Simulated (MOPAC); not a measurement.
# C2H4F2 (1,1-difluoroethane): PM7-HH

We compute a structure relaxation of C2H4F2 (1,1-difluoroethane). 

The results are computed with MOPAC 23.2.5.

6 further runs of the same task are left out: 6 set aside as unsound or not needed.

## 1. The molecule

The species is C2H4F2 (8 atoms), meant as a singlet with charge 0. As SMILES, `CC(F)F`. All atoms were displaced at random from a relaxed shape. The run starts from this shape.

Bond lengths: C1–C2 1.507 Å, C2–F3 1.363 Å, C2–F4 1.372 Å, C1–H5 1.079 Å, C1–H6 1.087 Å, C1–H7 1.065 Å, C2–H8 1.090 Å. Some angles: C1–C2–F3 110.9°, C1–C2–F4 109.9°, F3–C2–F4 105.7°, C1–C2–H8 115.5°, F3–C2–H8 107.4°, F4–C2–H8 106.9°, C2–C1–H5 108.2°, C2–C1–H6 109.7°, C2–C1–H7 109.1°, H5–C1–H6 109.8°.

## 2. A geometry optimisation at PM7-HH

Input file run.mop:

```
EF DISP GNORM=0.05 GRADIENTS BONDS CYCLES=300 PM7-HH THREADS=1 AUX(PRECISION=6)
C2H4F2, PM7-HH

C     -0.004185     0.797641     0.016969
C     -0.057976    -0.707948     0.003632
F      0.933193    -1.236902     0.775645
F      0.171848    -1.173146    -1.266870
H      0.970796     1.102938    -0.330722
H     -0.165652     1.161148     1.028653
H     -0.768600     1.178618    -0.618648
H     -0.999103    -1.146353     0.336518
```

Launch:

```sh
$ mopac run.mop
```

**Question.** What will come out? Wanted: total energy at the end; dipole moment; HOMO energy; LUMO energy; HOMO–LUMO gap; dispersion energy; heat of formation.

Computed results:

At PM7-HH:

| quantity | value |
| --- | --- |
| total energy at the end | -45.25453 Eh |
| dipole moment | 2.51 D |
| HOMO energy | -12.81 eV |
| LUMO energy | 2.63 eV |
| HOMO–LUMO gap | 15.44 eV |
| dispersion energy | -0.46 kJ/mol |
| heat of formation | -107.9 kcal/mol |

**Reading.** At the final geometry: Bond lengths: C1–C2 1.525 Å, C2–F3 1.348 Å, C2–F4 1.348 Å, C1–H5 1.118 Å, C1–H6 1.115 Å, C1–H7 1.115 Å, C2–H8 1.131 Å. Some angles: C1–C2–F3 110.5°, C1–C2–F4 110.5°, F3–C2–F4 101.7°, C1–C2–H8 114.1°, F3–C2–H8 109.7°, F4–C2–H8 109.7°, C2–C1–H5 111.1°, C2–C1–H6 109.9°, C2–C1–H7 109.9°, H5–C1–H6 108.4°. The optimisation took 28 steps and changed the energy by -0.170 eV. The measured dipole moment is 2.27 D (NIST CCCBDB); the computed value is 0.24 D (10 %) too high. The measured heat of formation at 298 K is -119.6 kcal/mol (Active Thermochemical Tables); the method is off by +11.7 kcal/mol.

**Sources of the measured values.**

From NIST CCCBDB, for the gas: dipole moment 2.27 D.

From Active Thermochemical Tables, for the gas at 298.15 K: heat of formation -119.6 kcal/mol.

Cost: the MOPAC run behind this (8 atoms in its input) took 0.06 s (wall time) on one thread of Arm Neoverse V1. The host was shared, so the time is rough.
